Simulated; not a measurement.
**SiNHO (triplet): PBE, BLYP, r2SCAN, B97M-V, PBE0, B3LYP over vertical spin and charge gaps, def2-QZVPP**

How well do these functionals follow the top wave-function level for SiNHO (triplet) over vertical spin and charge gaps?

Method: def2-QZVPP, all electrons in the functionals; program: unnamed code, Gaussian basis.

To be run: PBE, BLYP, r2SCAN, B97M-V, PBE0, B3LYP, at charge 0, triplet; charge 0, singlet; charge 0, quintet; charge 1, doublet; charge 1, quartet.

2 further runs of the same task are left out: 2 set aside as unsound or not needed.

## Step 1: The system

The geometry is a PBE0/def2-TZVP stationary point (not a proven minimum).

4 atoms, charge 0, spin multiplicity 3.

Atoms are counted from 1 here; the program's logs count them from 0.

Bond lengths: O1–N2 1.340 Å, O1–H4 0.970 Å, N2–Si3 1.779 Å. Angles: N2–O1–H4 105.4°, O1–N2–Si3 115.0°.

No dispersion term is added; B97M-V holds VV10 nonlocal correlation. B3LYP takes the VWN-RPA correlation.

The geometry shown and the zero of energy belong to the point charge 0, triplet. The yardstick, UCCSD(T), and other wave-function levels (R restricted, U unrestricted, valence and pair active spaces) come from earlier runs.

## Step 2: PBE, charge 0, triplet

in.yaml

```yaml
crystal:
  periodic: [false, false, false]
  atoms:
    - {symbol: O, position_ang: [0.000000, 0.337434, 1.469190]}
    - {symbol: N, position_ang: [0.000000, -0.573001, 0.485749]}
    - {symbol: Si, position_ang: [0.000000, 0.099776, -1.161533]}
    - {symbol: H, position_ang: [0.000000, -0.173786, 2.294129]}
basis:
  gaussian: {orbitals: "def2-QZVPP.json"}
magnetization: {spin_polarized: true, initial_magnetization: 2}
hamiltonian: {xc: {name: PBE}}
output: {orbitals: {seedname: orbitals}}
```

Command:

```console
dft run in.yaml --threads 1 --pin off --events-out ev --progress --plain --max-ram 2393MiB
```

Standard output, cut to the lines that bear on the results:

```text
Functional definition: PBE
  name "PBE"
  cite "Perdew, Burke & Ernzerhof, Phys. Rev. Lett. 77, 3865 (1996) doi:10.1103/PhysRevLett.77.3865"
  parent pbe
[...]
768 factors; their error is unknown
[...]
mean field -11420.81185816 eV, -419.7070944831 hartree, gradient 2.5e-5 eV, S^2 2.008307; 8 other end points of the search recorded, 0 dependent functions left out
reference -11420.81189701 eV, -419.7070959108 hartree; 16, 14 occupied and 198, 200 virtual orbitals, 768 factors
Total energy: -11420.81189701 eV, -419.7070959108 hartree
```

Wall time 24 s (1 thread of Arm Neoverse V2, shared host); peak memory 0.44 GiB.

From the report: ⟨S²⟩ of the determinant 2.008 (pure triplet: 2.00).

## Step 3: PBE, charge 0, singlet

Changes to in.yaml since step 2:

```diff
@@ -9,3 +9,3 @@
   gaussian: {orbitals: "def2-QZVPP.json"}
-magnetization: {spin_polarized: true, initial_magnetization: 2}
+magnetization: {spin_polarized: true, initial_magnetization: 0}
 hamiltonian: {xc: {name: PBE}}
```

Launched as before.

Standard output, cut to the lines that bear on the results:

```text
Functional definition: PBE
  name "PBE"
  cite "Perdew, Burke & Ernzerhof, Phys. Rev. Lett. 77, 3865 (1996) doi:10.1103/PhysRevLett.77.3865"
  parent pbe
[...]
768 factors; their error is unknown
[...]
mean field -11421.93921226 eV, -419.7485239822 hartree, gradient 3.0e-5 eV, S^2 0.000000; 9 other end points of the search recorded, 0 dependent functions left out
reference -11421.93924697 eV, -419.7485252578 hartree; 15, 15 occupied and 199, 199 virtual orbitals, 768 factors
Total energy: -11421.93924697 eV, -419.7485252578 hartree
```

Run time: 24 s. Hardware: 1 thread of Arm Neoverse V2, shared host; peak memory 0.4 GiB.

From the report: ⟨S²⟩ of the determinant 0.000 (pure singlet: 0.00).

From charge 0, triplet: -1.127 eV.

## Step 4: PBE, charge 0, quintet

Changes to in.yaml since step 3:

```diff
@@ -9,3 +9,3 @@
   gaussian: {orbitals: "def2-QZVPP.json"}
-magnetization: {spin_polarized: true, initial_magnetization: 0}
+magnetization: {spin_polarized: true, initial_magnetization: 4}
 hamiltonian: {xc: {name: PBE}}
```

Launched as before.

Standard output, cut to the lines that bear on the results:

```text
Functional definition: PBE
  name "PBE"
  cite "Perdew, Burke & Ernzerhof, Phys. Rev. Lett. 77, 3865 (1996) doi:10.1103/PhysRevLett.77.3865"
  parent pbe
[...]
768 factors; their error is unknown
[...]
mean field -11418.22787106 eV, -419.6121347087 hartree, gradient 1.9e-5 eV, S^2 6.004119; 0 other end points of the search recorded, 0 dependent functions left out
reference -11418.22791180 eV, -419.6121362060 hartree; 17, 13 occupied and 197, 201 virtual orbitals, 768 factors
Total energy: -11418.22791180 eV, -419.6121362060 hartree
```

It took 6.5 s on 1 thread of Arm Neoverse V2, shared host.

From the report: ⟨S²⟩ of the determinant 6.004 (pure quintet: 6.00).

From charge 0, triplet: +2.584 eV.

## Step 5: PBE, charge 1, doublet

Changes to in.yaml since step 4:

```diff
@@ -9,3 +9,4 @@
   gaussian: {orbitals: "def2-QZVPP.json"}
-magnetization: {spin_polarized: true, initial_magnetization: 4}
+total_charge: 1
+magnetization: {spin_polarized: true, initial_magnetization: 1}
 hamiltonian: {xc: {name: PBE}}
```

Same command.

Standard output, cut to the lines that bear on the results:

```text
Functional definition: PBE
  name "PBE"
  cite "Perdew, Burke & Ernzerhof, Phys. Rev. Lett. 77, 3865 (1996) doi:10.1103/PhysRevLett.77.3865"
  parent pbe
[...]
768 factors; their error is unknown
[...]
mean field -11413.69651392 eV, -419.4456104051 hartree, gradient 5.5e-5 eV, S^2 0.752808; 5 other end points of the search recorded, 0 dependent functions left out
reference -11413.69654788 eV, -419.4456116534 hartree; 15, 14 occupied and 199, 200 virtual orbitals, 768 factors
Total energy: -11413.69654788 eV, -419.4456116534 hartree
```

Wall time 18 s (1 thread of Arm Neoverse V2, shared host); peak memory 0.4 GiB.

From the report: ⟨S²⟩ of the determinant 0.753 (pure doublet: 0.75).

From charge 0, triplet: +7.115 eV.

## Step 6: PBE, charge 1, quartet

Changes to in.yaml since step 5:

```diff
@@ -10,3 +10,3 @@
 total_charge: 1
-magnetization: {spin_polarized: true, initial_magnetization: 1}
+magnetization: {spin_polarized: true, initial_magnetization: 3}
 hamiltonian: {xc: {name: PBE}}
```

Same command.

Standard output, cut to the lines that bear on the results:

```text
Functional definition: PBE
  name "PBE"
  cite "Perdew, Burke & Ernzerhof, Phys. Rev. Lett. 77, 3865 (1996) doi:10.1103/PhysRevLett.77.3865"
  parent pbe
[...]
768 factors; their error is unknown
[...]
mean field -11411.57516883 eV, -419.3676524111 hartree, gradient 4.5e-5 eV, S^2 3.754920; 5 other end points of the search recorded, 0 dependent functions left out
reference -11411.57521038 eV, -419.3676539380 hartree; 16, 13 occupied and 198, 201 virtual orbitals, 768 factors
Total energy: -11411.57521038 eV, -419.3676539380 hartree
```

It took 14 s on 1 thread of Arm Neoverse V2, shared host; peak memory 0.4 GiB.

From the report: ⟨S²⟩ of the determinant 3.755 (pure quartet: 3.75).

From charge 0, triplet: +9.237 eV.

## Step 7: BLYP, charge 0, triplet

Changes to in.yaml since step 6:

```diff
@@ -9,5 +9,3 @@
   gaussian: {orbitals: "def2-QZVPP.json"}
-total_charge: 1
-magnetization: {spin_polarized: true, initial_magnetization: 3}
-hamiltonian: {xc: {name: PBE}}
-output: {orbitals: {seedname: orbitals}}
+magnetization: {spin_polarized: true, initial_magnetization: 2}
+hamiltonian: {xc: {name: BLYP}}
```

Launched as before.

Standard output, cut to the lines that bear on the results:

```text
Functional definition: BLYP
  name "BLYP"
  cite "Becke, Phys. Rev. A 38, 3098 (1988) doi:10.1103/PhysRevA.38.3098"
  cite "Lee, Yang & Parr, Phys. Rev. B 37, 785 (1988) doi:10.1103/PhysRevB.37.785"
[...]
768 factors; their error is unknown
[...]
mean field -11428.23430630 eV, -419.9798644212 hartree, gradient 2.1e-5 eV, S^2 2.006780; 7 other end points of the search recorded, 0 dependent functions left out
reference -11428.23458117 eV, -419.9798745225 hartree; 16, 14 occupied and 198, 200 virtual orbitals, 768 factors
Total energy: -11428.23458117 eV, -419.9798745225 hartree
```

Wall time 26 s (1 thread of Arm Neoverse V2, shared host); peak memory 0.44 GiB.

From the report: ⟨S²⟩ of the determinant 2.007 (pure triplet: 2.00).

## Step 8: BLYP, charge 0, singlet

Changes to in.yaml since step 7:

```diff
@@ -9,3 +9,3 @@
   gaussian: {orbitals: "def2-QZVPP.json"}
-magnetization: {spin_polarized: true, initial_magnetization: 2}
+magnetization: {spin_polarized: true, initial_magnetization: 0}
 hamiltonian: {xc: {name: BLYP}}
```

Same command.

Standard output, cut to the lines that bear on the results:

```text
Functional definition: BLYP
  name "BLYP"
  cite "Becke, Phys. Rev. A 38, 3098 (1988) doi:10.1103/PhysRevA.38.3098"
  cite "Lee, Yang & Parr, Phys. Rev. B 37, 785 (1988) doi:10.1103/PhysRevB.37.785"
[...]
768 factors; their error is unknown
[...]
mean field -11429.41781879 eV, -420.0233577029 hartree, gradient 1.7e-5 eV, S^2 0.000000; 9 other end points of the search recorded, 0 dependent functions left out
reference -11429.41809254 eV, -420.0233677631 hartree; 15, 15 occupied and 199, 199 virtual orbitals, 768 factors
Total energy: -11429.41809254 eV, -420.0233677631 hartree
```

It took 26 s on 1 thread of Arm Neoverse V2, shared host; peak memory 0.4 GiB.

From the report: ⟨S²⟩ of the determinant 0.000 (pure singlet: 0.00).

From charge 0, triplet: -1.184 eV.

## Step 9: BLYP, charge 0, quintet

Changes to in.yaml since step 8:

```diff
@@ -9,3 +9,3 @@
   gaussian: {orbitals: "def2-QZVPP.json"}
-magnetization: {spin_polarized: true, initial_magnetization: 0}
+magnetization: {spin_polarized: true, initial_magnetization: 4}
 hamiltonian: {xc: {name: BLYP}}
```

Launched as before.

Standard output, cut to the lines that bear on the results:

```text
Functional definition: BLYP
  name "BLYP"
  cite "Becke, Phys. Rev. A 38, 3098 (1988) doi:10.1103/PhysRevA.38.3098"
  cite "Lee, Yang & Parr, Phys. Rev. B 37, 785 (1988) doi:10.1103/PhysRevB.37.785"
[...]
768 factors; their error is unknown
[...]
mean field -11425.45026796 eV, -419.8775528991 hartree, gradient 3.5e-5 eV, S^2 6.004731; 0 other end points of the search recorded, 0 dependent functions left out
reference -11425.45054709 eV, -419.8775631569 hartree; 17, 13 occupied and 197, 201 virtual orbitals, 768 factors
Total energy: -11425.45054709 eV, -419.8775631569 hartree
```

Run time: 7.5 s. Hardware: 1 thread of Arm Neoverse V2, shared host.

From the report: ⟨S²⟩ of the determinant 6.005 (pure quintet: 6.00).

From charge 0, triplet: +2.784 eV.

## Step 10: BLYP, charge 1, doublet

Changes to in.yaml since step 9:

```diff
@@ -9,3 +9,4 @@
   gaussian: {orbitals: "def2-QZVPP.json"}
-magnetization: {spin_polarized: true, initial_magnetization: 4}
+total_charge: 1
+magnetization: {spin_polarized: true, initial_magnetization: 1}
 hamiltonian: {xc: {name: BLYP}}
```

Same command.

Standard output, cut to the lines that bear on the results:

```text
Functional definition: BLYP
  name "BLYP"
  cite "Becke, Phys. Rev. A 38, 3098 (1988) doi:10.1103/PhysRevA.38.3098"
  cite "Lee, Yang & Parr, Phys. Rev. B 37, 785 (1988) doi:10.1103/PhysRevB.37.785"
[...]
768 factors; their error is unknown
[...]
mean field -11421.31355196 eV, -419.7255313903 hartree, gradient 6.1e-5 eV, S^2 0.752788; 4 other end points of the search recorded, 0 dependent functions left out
reference -11421.31381948 eV, -419.7255412215 hartree; 15, 14 occupied and 199, 200 virtual orbitals, 768 factors
Total energy: -11421.31381948 eV, -419.7255412215 hartree
```

It took 18 s on 1 thread of Arm Neoverse V2, shared host; peak memory 0.4 GiB.

From the report: ⟨S²⟩ of the determinant 0.753 (pure doublet: 0.75).

From charge 0, triplet: +6.921 eV.

## Step 11: BLYP, charge 1, quartet

Changes to in.yaml since step 10:

```diff
@@ -10,3 +10,3 @@
 total_charge: 1
-magnetization: {spin_polarized: true, initial_magnetization: 1}
+magnetization: {spin_polarized: true, initial_magnetization: 3}
 hamiltonian: {xc: {name: BLYP}}
```

Launched as before.

Standard output, cut to the lines that bear on the results:

```text
Functional definition: BLYP
  name "BLYP"
  cite "Becke, Phys. Rev. A 38, 3098 (1988) doi:10.1103/PhysRevA.38.3098"
  cite "Lee, Yang & Parr, Phys. Rev. B 37, 785 (1988) doi:10.1103/PhysRevB.37.785"
[...]
768 factors; their error is unknown
[...]
mean field -11419.08322466 eV, -419.6435683736 hartree, gradient 4.9e-6 eV, S^2 3.755380; 4 other end points of the search recorded, 0 dependent functions left out
reference -11419.08350350 eV, -419.6435786208 hartree; 16, 13 occupied and 198, 201 virtual orbitals, 768 factors
Total energy: -11419.08350350 eV, -419.6435786208 hartree
```

Run time: 15 s. Hardware: 1 thread of Arm Neoverse V2, shared host; peak memory 0.4 GiB.

From the report: ⟨S²⟩ of the determinant 3.755 (pure quartet: 3.75).

From charge 0, triplet: +9.151 eV.

## Step 12: r2SCAN, charge 0, triplet

Changes to in.yaml since step 11:

```diff
@@ -9,4 +9,3 @@
   gaussian: {orbitals: "def2-QZVPP.json"}
-total_charge: 1
-magnetization: {spin_polarized: true, initial_magnetization: 3}
-hamiltonian: {xc: {name: BLYP}}
+magnetization: {spin_polarized: true, initial_magnetization: 2}
+hamiltonian: {xc: {name: r2SCAN}}
```

The command is unchanged.

Standard output, cut to the lines that bear on the results:

```text
Functional definition: r2SCAN
  name "r2SCAN"
  cite "Furness, Kaplan, Ning, Perdew & Sun, J. Phys. Chem. Lett. 11, 8208 (2020) doi:10.1021/acs.jpclett.0c02405"
  cite "Furness, Kaplan, Ning, Perdew & Sun, J. Phys. Chem. Lett. 11, 9248 (2020) doi:10.1021/acs.jpclett.0c03077"
  parent r2scan
[...]
768 factors; their error is unknown
[...]
mean field -11425.77879599 eV, -419.8896260817 hartree, gradient 8.6e-6 eV, S^2 2.018730; 8 other end points of the search recorded, 0 dependent functions left out
reference -11425.77881145 eV, -419.8896266498 hartree; 16, 14 occupied and 198, 200 virtual orbitals, 768 factors
Total energy: -11425.77881145 eV, -419.8896266498 hartree
```

Wall time 52 s (1 thread of Arm Neoverse V2, shared host); peak memory 0.5 GiB.

From the report: ⟨S²⟩ of the determinant 2.019 (pure triplet: 2.00).

## Step 13: r2SCAN, charge 0, singlet

Changes to in.yaml since step 12:

```diff
@@ -9,3 +9,3 @@
   gaussian: {orbitals: "def2-QZVPP.json"}
-magnetization: {spin_polarized: true, initial_magnetization: 2}
+magnetization: {spin_polarized: true, initial_magnetization: 0}
 hamiltonian: {xc: {name: r2SCAN}}
```

Launched as before.

Standard output, cut to the lines that bear on the results:

```text
Functional definition: r2SCAN
  name "r2SCAN"
  cite "Furness, Kaplan, Ning, Perdew & Sun, J. Phys. Chem. Lett. 11, 8208 (2020) doi:10.1021/acs.jpclett.0c02405"
  cite "Furness, Kaplan, Ning, Perdew & Sun, J. Phys. Chem. Lett. 11, 9248 (2020) doi:10.1021/acs.jpclett.0c03077"
  parent r2scan
[...]
768 factors; their error is unknown
[...]
mean field -11426.73982659 eV, -419.9249433046 hartree, gradient 6.9e-6 eV, S^2 0.000000; 6 other end points of the search recorded, 0 dependent functions left out
reference -11426.73984070 eV, -419.9249438232 hartree; 15, 15 occupied and 199, 199 virtual orbitals, 768 factors
Total energy: -11426.73984070 eV, -419.9249438232 hartree
```

Wall time 47 s (1 thread of Arm Neoverse V2, shared host); peak memory 0.51 GiB.

From the report: ⟨S²⟩ of the determinant 0.000 (pure singlet: 0.00).

From charge 0, triplet: -0.961 eV.

## Step 14: r2SCAN, charge 0, quintet

Changes to in.yaml since step 13:

```diff
@@ -9,3 +9,3 @@
   gaussian: {orbitals: "def2-QZVPP.json"}
-magnetization: {spin_polarized: true, initial_magnetization: 0}
+magnetization: {spin_polarized: true, initial_magnetization: 4}
 hamiltonian: {xc: {name: r2SCAN}}
```

Launched as before.

Standard output, cut to the lines that bear on the results:

```text
Functional definition: r2SCAN
  name "r2SCAN"
  cite "Furness, Kaplan, Ning, Perdew & Sun, J. Phys. Chem. Lett. 11, 8208 (2020) doi:10.1021/acs.jpclett.0c02405"
  cite "Furness, Kaplan, Ning, Perdew & Sun, J. Phys. Chem. Lett. 11, 9248 (2020) doi:10.1021/acs.jpclett.0c03077"
  parent r2scan
[...]
768 factors; their error is unknown
[...]
mean field -11423.40893815 eV, -419.8025354123 hartree, gradient 2.9e-5 eV, S^2 6.009632; 0 other end points of the search recorded, 0 dependent functions left out
reference -11423.40895431 eV, -419.8025360063 hartree; 17, 13 occupied and 197, 201 virtual orbitals, 768 factors
Total energy: -11423.40895431 eV, -419.8025360063 hartree
```

It took 15 s on 1 thread of Arm Neoverse V2, shared host; peak memory 0.28 GiB.

From the report: ⟨S²⟩ of the determinant 6.010 (pure quintet: 6.00).

From charge 0, triplet: +2.370 eV.

## Step 15: r2SCAN, charge 1, doublet

Changes to in.yaml since step 14:

```diff
@@ -9,3 +9,4 @@
   gaussian: {orbitals: "def2-QZVPP.json"}
-magnetization: {spin_polarized: true, initial_magnetization: 4}
+total_charge: 1
+magnetization: {spin_polarized: true, initial_magnetization: 1}
 hamiltonian: {xc: {name: r2SCAN}}
```

Launched as before.

Standard output, cut to the lines that bear on the results:

```text
Functional definition: r2SCAN
  name "r2SCAN"
  cite "Furness, Kaplan, Ning, Perdew & Sun, J. Phys. Chem. Lett. 11, 8208 (2020) doi:10.1021/acs.jpclett.0c02405"
  cite "Furness, Kaplan, Ning, Perdew & Sun, J. Phys. Chem. Lett. 11, 9248 (2020) doi:10.1021/acs.jpclett.0c03077"
  parent r2scan
[...]
768 factors; their error is unknown
[...]
mean field -11418.51733885 eV, -419.6227724539 hartree, gradient 1.0e-5 eV, S^2 0.756815; 6 other end points of the search recorded, 0 dependent functions left out
reference -11418.51735088 eV, -419.6227728959 hartree; 15, 14 occupied and 199, 200 virtual orbitals, 768 factors
Total energy: -11418.51735088 eV, -419.6227728959 hartree
```

Run time: 36 s. Hardware: 1 thread of Arm Neoverse V2, shared host; peak memory 0.45 GiB.

From the report: ⟨S²⟩ of the determinant 0.757 (pure doublet: 0.75).

From charge 0, triplet: +7.261 eV.

## Step 16: r2SCAN, charge 1, quartet

Changes to in.yaml since step 15:

```diff
@@ -10,3 +10,3 @@
 total_charge: 1
-magnetization: {spin_polarized: true, initial_magnetization: 1}
+magnetization: {spin_polarized: true, initial_magnetization: 3}
 hamiltonian: {xc: {name: r2SCAN}}
```

The command is unchanged.

Standard output, cut to the lines that bear on the results:

```text
Functional definition: r2SCAN
  name "r2SCAN"
  cite "Furness, Kaplan, Ning, Perdew & Sun, J. Phys. Chem. Lett. 11, 8208 (2020) doi:10.1021/acs.jpclett.0c02405"
  cite "Furness, Kaplan, Ning, Perdew & Sun, J. Phys. Chem. Lett. 11, 9248 (2020) doi:10.1021/acs.jpclett.0c03077"
  parent r2scan
[...]
768 factors; their error is unknown
[...]
mean field -11416.55018099 eV, -419.5504807359 hartree, gradient 1.2e-5 eV, S^2 3.762610; 4 other end points of the search recorded, 0 dependent functions left out
reference -11416.55019620 eV, -419.5504812948 hartree; 16, 13 occupied and 198, 201 virtual orbitals, 768 factors
Total energy: -11416.55019620 eV, -419.5504812948 hartree
```

Run time: 33 s. Hardware: 1 thread of Arm Neoverse V2, shared host; peak memory 0.46 GiB.

From the report: ⟨S²⟩ of the determinant 3.763 (pure quartet: 3.75).

From charge 0, triplet: +9.229 eV.

## Step 17: B97M-V, charge 0, triplet

Changes to in.yaml since step 16:

```diff
@@ -9,4 +9,3 @@
   gaussian: {orbitals: "def2-QZVPP.json"}
-total_charge: 1
-magnetization: {spin_polarized: true, initial_magnetization: 3}
-hamiltonian: {xc: {name: r2SCAN}}
+magnetization: {spin_polarized: true, initial_magnetization: 2}
+hamiltonian: {xc: {name: B97M-V}}
```

Launched as before.

Standard output, cut to the lines that bear on the results:

```text
Functional definition: B97M-V
  name "B97M-V"
  cite "Mardirossian & Head-Gordon, J. Chem. Phys. 142, 074111 (2015) doi:10.1063/1.4907719"
  cite "Becke, J. Chem. Phys. 107, 8554 (1997) doi:10.1063/1.475007"
  cite "Vydrov & Van Voorhis, J. Chem. Phys. 133, 244103 (2010) doi:10.1063/1.3521275"
  # Of w^i u^j: cxij and so on, Table III.
[...]
  gx(w, u) = cx00 + cx01*u + cx02*u^2 + (cx10 + cx11*u)*w
[...]
  gos(w, u) = cos00 + cos01*u + cos03*u^3 + cos10*w + cos32*w^3*u^2
[...]
      + integral(e_c_pw_mod_opposite_spin*gos(b97_w_opposite, b97_u_opposite)) + vv10(b, c)
768 factors; their error is unknown
[...]
mean field -11425.26588350 eV, -419.8707768952 hartree, gradient 1.0e-5 eV, S^2 2.010715; 7 other end points of the search recorded, 0 dependent functions left out
reference -11425.26594028 eV, -419.8707789819 hartree; 16, 14 occupied and 198, 200 virtual orbitals, 768 factors
Total energy: -11425.26594028 eV, -419.8707789819 hartree
```

Run time: 77 s. Hardware: 1 thread of Arm Neoverse V2, shared host; peak memory 0.55 GiB.

From the report: ⟨S²⟩ of the determinant 2.011 (pure triplet: 2.00).

## Step 18: B97M-V, charge 0, singlet

Changes to in.yaml since step 17:

```diff
@@ -9,3 +9,3 @@
   gaussian: {orbitals: "def2-QZVPP.json"}
-magnetization: {spin_polarized: true, initial_magnetization: 2}
+magnetization: {spin_polarized: true, initial_magnetization: 0}
 hamiltonian: {xc: {name: B97M-V}}
```

Same command.

Standard output, cut to the lines that bear on the results:

```text
Functional definition: B97M-V
  name "B97M-V"
  cite "Mardirossian & Head-Gordon, J. Chem. Phys. 142, 074111 (2015) doi:10.1063/1.4907719"
  cite "Becke, J. Chem. Phys. 107, 8554 (1997) doi:10.1063/1.475007"
  cite "Vydrov & Van Voorhis, J. Chem. Phys. 133, 244103 (2010) doi:10.1063/1.3521275"
  # Of w^i u^j: cxij and so on, Table III.
[...]
  gx(w, u) = cx00 + cx01*u + cx02*u^2 + (cx10 + cx11*u)*w
[...]
  gos(w, u) = cos00 + cos01*u + cos03*u^3 + cos10*w + cos32*w^3*u^2
[...]
      + integral(e_c_pw_mod_opposite_spin*gos(b97_w_opposite, b97_u_opposite)) + vv10(b, c)
768 factors; their error is unknown
[...]
mean field -11426.31953759 eV, -419.9094979690 hartree, gradient 2.4e-5 eV, S^2 0.000000; 5 other end points of the search recorded, 0 dependent functions left out
reference -11426.31958737 eV, -419.9094997983 hartree; 15, 15 occupied and 199, 199 virtual orbitals, 768 factors
Total energy: -11426.31958737 eV, -419.9094997983 hartree
```

Wall time 73 s (1 thread of Arm Neoverse V2, shared host); peak memory 0.58 GiB.

From the report: ⟨S²⟩ of the determinant 0.000 (pure singlet: 0.00).

From charge 0, triplet: -1.054 eV.

[end of part 1 of 2]
